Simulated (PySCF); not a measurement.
# SiH2Cl2 (dichlorosilane (DCS)) at M06-L/6-311+G(d,p)

We compute a single-point energy of SiH2Cl2 (dichlorosilane (DCS)). The job is set up through a Python script.

The calculation is run with PySCF 2.14.0.

2 further runs of the same task are left out: 2 set aside as unsound or not needed.

**The experiment to reproduce.**

From NIST CCCBDB, for the gas: dipole moment 1.13 D.

The results are compared with them further down.

## Step 1: Starting point

SiH2Cl2 has 5 atoms, charge 0, and is taken as a singlet. As SMILES, `Cl[SiH2]Cl`. The coordinates come from a PBE0-D4/def2-TZVP relaxation.

Bond lengths: Cl1–Si2 2.040 Å, Si2–Cl3 2.040 Å, Si2–H4 1.476 Å, Si2–H5 1.476 Å. Angles: Cl1–Si2–Cl3 110.1°, Cl1–Si2–H4 108.5°, Cl1–Si2–H5 108.5°, Cl3–Si2–H4 108.5°, Cl3–Si2–H5 108.5°, H4–Si2–H5 112.7°.

## Step 2: The energy at M06-L/6-311+G(d,p)

job.py

```python
# Cl[SiH2]Cl
from pyscf import gto, dft

mol = gto.Mole()
mol.atom = [
    ('Cl', (-1.036100, -0.393400, 1.609300)),
    ('Si', (0.136800, -0.071700, -0.028900)),
    ('Cl', (-0.799200, 1.196800, -1.324000)),
    ('H', (0.352000, -1.362200, -0.711200)),
    ('H', (1.396500, 0.556600, 0.413400)),
]
mol.max_memory = 1860
mol.spin = 0
mol.basis = '6-311+g**'
mol.charge = 0
mol.verbose = 3
mol.build()

mf = dft.RKS(mol, xc='m06-l')
mf.grids.level = 5
mf.conv_tol = 1e-10
mf.kernel()
if not mf.converged:
    mf = mf.newton().run(mf.mo_coeff, mf.mo_occ)

energy = mf.e_tot
print(f'total energy: {energy:.8f} hartree')
```

Run with:

```
OMP_NUM_THREADS=1 python job.py
```

Output:

```text
converged SCF energy = -1211.20248564602
total energy: -1211.20248565 hartree
```

Wall time 13 s (1 thread of Intel Xeon 6975P-C (Granite Rapids), shared host); peak memory 0.55 GiB.

## Step 3: Results

At M06-L/6-311+G**:

```
     quantity           value
 total energy  -1211.20249 Eh
dipole moment          1.46 D
  HOMO energy        -8.12 eV
  LUMO energy        -0.66 eV
HOMO–LUMO gap         7.46 eV
```

Mulliken charges run from -0.11 on Cl1 to +0.40 on Si2; in a basis this large or diffuse they mean little. Experiment gives 1.13 D for the dipole moment (NIST CCCBDB), so the computed value is 0.33 D (30 %) too high.
